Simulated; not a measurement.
# The cluster MoSe2+: geometry, orbitals and charge

What does the cluster MoSe2+ look like as a doublet, and where do its frontier electrons sit?

The runs use an electronic-structure code, Gaussian basis; UKS PBE0-D4/def2-TZVP.

Levels to be run: a search for the lowest solution at PBE0-D4/def2-SVP; a single point at PBE0-D4/def2-TZVP.

1 further run of the same task is left out (set aside as unsound or not needed). Runs told in other sessions of the task aren't counted.

## 1. The structure

The geometry is that of the doublet, from an earlier relaxation (PBE-D4/def2-TZVP). At that level it is the lowest of the isomers that a small search found.

3 atoms, charge 1, spin multiplicity 2.

Atoms are counted from 1 here; the program's logs count them from 0.

Bond lengths: Mo1–Se2 2.218 Å, Mo1–Se3 2.218 Å. Angles: Se2–Mo1–Se3 105.4°.

Mo takes a core potential in the def2 sets. No spin-orbit coupling is included. The ion is computed in the gas phase, without counter-ions or solvent.

Bonds by kind at the end (by distance):

| bond | count | shortest (Å) | longest (Å) |
| --- | --- | --- | --- |
| Mo–Se | 2 | 2.218 | 2.218 |

## 2. Searching for the lowest solution, PBE0-D4/def2-SVP

start.molden holds the orbitals of an earlier run on this state, given as this run's starting guess.

The input, in.yaml:

```yaml
crystal:
  periodic: [false, false, false]
  atoms:
    - {symbol: Mo, position_ang: [-0.429379, -0.341069, 0.709038]}
    - {symbol: Se, position_ang: [0.018949, 1.794174, 0.307970]}
    - {symbol: Se, position_ang: [0.410429, -1.453095, -1.017008]}
basis:
  gaussian: {orbitals: def2-SVP, initial_orbitals: start.molden}
total_charge: 1
magnetization: {spin_polarized: true, initial_magnetization: 1}
hamiltonian: {xc: pbe0, dispersion: d4}
output: {orbitals: {seedname: orbitals}}
```

Command:

```bash
$ dft run in.yaml --threads 4 --pin off --events-out ev --progress --plain --max-ram 3916MiB
```

The program printed:

```text
Functional definition: PBE0
  name "PBE0"
  cite "Adamo & Barone, J. Chem. Phys. 110, 6158 (1999) doi:10.1063/1.478522"
  cite "Perdew, Burke & Ernzerhof, Phys. Rev. Lett. 77, 3865 (1996) doi:10.1103/PhysRevLett.77.3865"
  parent pbe
  parameter a = 0.25
  parameter kappa = 0.804
  parameter beta = 0.06672455060314922
  exchange = (1 - a)*pbe_x(kappa = kappa, mu = beta*pi^2/3) + a*exact_x
  correlation = pbe_c(beta = beta)
941 factors; integrals over basis functions are off by at most 3.3e-4 eV
mean field evaluation 1: about -132505.5701 eV, gradient 4.7e1 eV
mean field evaluation 2: about -132510.5954 eV, gradient 5.7e0 eV
mean field evaluation 4: about -132513.3529 eV, gradient 1.1e1 eV
mean field evaluation 8: about -132515.2373 eV, gradient 3.2e-1 eV
mean field evaluation 16: about -132515.8707 eV, gradient 1.9e-5 eV
mean field evaluation 32: about -132515.8706 eV, gradient 6.3e-2 eV
mean field -132515.87071518 eV, -4869.8684262995 hartree, gradient 1.7e-5 eV, S^2 1.138637; 6 other end points of the search recorded, 0 dependent functions left out
reference -132515.87074684 eV, -4869.8684274632 hartree; 41, 40 occupied and 54, 55 virtual orbitals, 941 factors
Total energy: -132515.97349183 eV, -4869.8722032720 hartree
```

Run time: 7 s. Hardware: 4 threads of Arm Neoverse V2, shared host.

Report: HOMO -12.12 eV, LUMO -9.72 eV (over both spins); ⟨S²⟩ 1.139 (pure: 0.75). Doubts: spin contamination.

## 3. Single point, PBE0-D4/def2-TZVP

in.yaml: that of step 2 with these lines changed.

```diff
@@ -7,3 +7,3 @@
 basis:
-  gaussian: {orbitals: def2-SVP, initial_orbitals: start.molden}
+  gaussian: {orbitals: def2-TZVP, initial_orbitals: start.molden}
 total_charge: 1
@@ -11,2 +11,3 @@
 hamiltonian: {xc: pbe0, dispersion: d4}
+scf: {omitted_lower_state_checks: [starts]}
 output: {orbitals: {seedname: orbitals}}
```

The command is unchanged.

The program printed:

```text
Functional definition: PBE0
  name "PBE0"
  cite "Adamo & Barone, J. Chem. Phys. 110, 6158 (1999) doi:10.1063/1.478522"
  cite "Perdew, Burke & Ernzerhof, Phys. Rev. Lett. 77, 3865 (1996) doi:10.1103/PhysRevLett.77.3865"
  parent pbe
  parameter a = 0.25
  parameter kappa = 0.804
  parameter beta = 0.06672455060314922
  exchange = (1 - a)*pbe_x(kappa = kappa, mu = beta*pi^2/3) + a*exact_x
  correlation = pbe_c(beta = beta)
these checks for a lower state are left out or cut short: starts
1003 factors; integrals over basis functions are off by at most 8.7e-4 eV
mean field evaluation 1: about -132531.6551 eV, gradient 1.1e2 eV
mean field evaluation 2: about -132532.3814 eV, gradient 2.1e0 eV
mean field evaluation 4: about -132532.5042 eV, gradient 3.5e-1 eV
mean field evaluation 8: about -132532.5052 eV, gradient 2.5e-5 eV
mean field -132532.50521713 eV, -4870.4797329710 hartree, gradient 2.5e-5 eV, S^2 1.165692; 0 other end points of the search recorded, 0 dependent functions left out
reference -132532.50524559 eV, -4870.4797340169 hartree; 41, 40 occupied and 95, 96 virtual orbitals, 1003 factors
Total energy: -132532.60799058 eV, -4870.4835098256 hartree
Checks for a lower state left out: starts
```

Run time: 4.7 s. Hardware: 4 threads of Arm Neoverse V2, shared host.

From the report: HOMO -12.04 eV, LUMO -9.63 eV (over both spins); ⟨S²⟩ 1.166 (pure: 0.75). Doubts: spin contamination.

Mulliken charges, from this run's orbitals:

```csv
atom,value (e)
Mo1,0.89
Se2,0.06
Se3,0.06
```

Mulliken spin populations:

| atom | value (e) |
| --- | --- |
| Mo1 | 2.20 |
| Se2 | -0.60 |
| Se3 | -0.60 |

Largest Mayer bond orders: Mo1–Se2 2.24; Mo1–Se3 2.24; Se2–Se3 0.24.

## 4. Outcome

| quantity | value |
| --- | --- |
| point group | C2v |
| near neighbours of the metal | Se 2.22, Se 2.22 Å |
| HOMO, LUMO at PBE0-D4/def2-TZVP (over both spins) | -12.04, -9.63 eV |
| ⟨S²⟩ | 1.166 |
| charge on the metal (Mulliken, PBE0-D4/def2-TZVP) | +0.89 e |
| spin on the metal (Mulliken) | 2.20 |

In words: No usable vibrations, so a minimum isn't proven. Doubts on the single point: spin contamination. Whether this spin is the lowest isn't tested here.
